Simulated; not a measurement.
Chalcopyrite AgGaS₂

The numbers are results of PBEsol (PAW), not measurements.

Run with plane-wave cutoff 520 eV, 8×8×8 k mesh, Fermi–Dirac smearing 0.01 eV, no spin polarisation, scalar-relativistic PAW data made under PBE.

Cell (relaxed at this level):

```cif
data_Ag2Ga2S4
_chemical_formula_sum 'Ga2 Ag2 S4'
_space_group_name_H-M_alt 'P 1'
_space_group_IT_number 1
_cell_length_a 6.59683
_cell_length_b 6.59683
_cell_length_c 6.59683
_cell_angle_alpha 129.272
_cell_angle_beta 129.272
_cell_angle_gamma 74.573
loop_
_space_group_symop_operation_xyz
  'x, y, z'
loop_
_atom_site_label
_atom_site_type_symbol
_atom_site_fract_x
_atom_site_fract_y
_atom_site_fract_z
_atom_site_occupancy
Ga1 Ga 0.50000 0.50000 0.00000 1
Ga2 Ga 0.25000 0.75000 0.50000 1
Ag1 Ag 0.00000 0.00000 0.00000 1
Ag2 Ag 0.75000 0.25000 0.50000 1
S1 S 0.87500 0.84327 0.46827 1
S2 S 0.15673 0.62500 0.03173 1
S3 S 0.37500 0.40673 0.53173 1
S4 S 0.59327 0.12500 0.96827 1
```

| Item | Result |
|---|---|
| bulk modulus | 72.3 GPa |
| band gap | 0.93 eV |
| pressure derivative B′ of the bulk modulus | 4.8 |

Measured, for comparison: band gap 2.73 eV (temperature not stated, no zero-point or thermal correction, direct or pseudo-direct at Γ; as tabulated in Ghosh et al. (2024), arXiv:2401.16805); bulk modulus 67 GPa (temperature not stated, no zero-point or thermal correction, our sources range from 60.0 to 72.2; as tabulated in Toher et al. (2017), arXiv:1611.05714). Computed (rounded) less measured: bulk modulus not scored (sources differ). A static lattice is as a rule a little smaller and stiffer than an uncorrected measurement, which can account for part of this.

Note: the bulk modulus comes from volumes at which shape and atoms were relaxed.

Spin–orbit coupling is not included.

The computed numbers hold no vibrational or temperature effects.

The program is an electronic-structure code.
